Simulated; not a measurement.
## Computed properties of YIr

YIr:
```cif
data_IrY
_chemical_formula_sum 'Y1 Ir1'
_space_group_name_H-M_alt 'P 1'
_space_group_IT_number 1
_cell_length_a 3.35822
_cell_length_b 3.35822
_cell_length_c 3.35822
_cell_angle_alpha 90.000
_cell_angle_beta 90.000
_cell_angle_gamma 90.000
loop_
_space_group_symop_operation_xyz
  'x, y, z'
loop_
_atom_site_label
_atom_site_type_symbol
_atom_site_fract_x
_atom_site_fract_y
_atom_site_fract_z
_atom_site_occupancy
Y1 Y 0.50000 0.50000 0.50000 1
Ir1 Ir 0.00000 0.00000 0.00000 1
```

Space group Pm-3m (No. 221), CsCl type; conventional cell a = b = c = 3.358 Å, α = β = γ = 90.00°.

Method: LDA in a plane-wave PAW code. Geometry: relaxed at this level of theory. Other levels are named where they apply.

Cell and energy:

```
Quantity                                                       Value
-----------------------------------------------------  -------------
Volume per atom                                             18.94 Å³
Density                                                  12.33 g/cm³
Formation energy from the elements (no fitted shifts)  -0.78 eV/atom
```

Electronic structure:

```
Item                                                                        Result
------------------------------------  --------------------------------------------
Electronic character                                             metallic (no gap)
Density of states at the Fermi level  0.32 states/eV per atom (mean over ±0.08 eV)
```

Mechanics:

```
Item                                                                                 Result
-------------------------------------  ----------------------------------------------------
Bulk modulus (Birch–Murnaghan fit)                                                  154 GPa
Pressure derivative B′                                                                  4.4
Elastic constants (relaxed ions, GPa)                      C11 = 153, C12 = 154, C44 = 61.3
Mechanical stability                   marginal (the smallest eigenvalue of C is near zero)
```

Phonons:

```
Property                                       Result
-----------------------------  ----------------------
Highest zone-centre frequency                151 cm⁻¹
Zone-centre stability          no imaginary mode at Γ
```

Measured values beside these (the calculation is for a static lattice, so differences also hold thermal and zero-point effects unless the basis says static lattice):

| quantity | measured | LDA | basis and source |
|---|---|---|---|
| ΔH_f (eV/atom) | -0.68 | -0.78 | room temperature; 298 K; as given in Amanda Wang, Ryan Kingsbury, Matthew McDermott et al., Scientific Reports (2021), doi:10.1038/s41598-021-94550-5 |

The workflow started from a Materials Project entry (that database holds measured and hypothetical structures alike); the Crystallography Open Database files this formula in space group No. 221, but the cells were not matched. Whether it is the stable phase at ambient conditions was not checked. The LDA relaxation kept the symmetry of its start. The run is not spin-polarised. As this level gives no gap, shear constants depend on the k-mesh and smearing (Fermi–Dirac, 0.1 eV here). As this level gives no gap, phonon frequencies hold no LO–TO term and depend on the k-mesh and smearing (Fermi–Dirac, 0.1 eV here). The references are the lowest solids computed at this level, not always the standard phases. Scalar-relativistic: spin–orbit coupling is off unless named, which matters more the heavier the elements.

Potentials: the later of the program's two PAW sets.
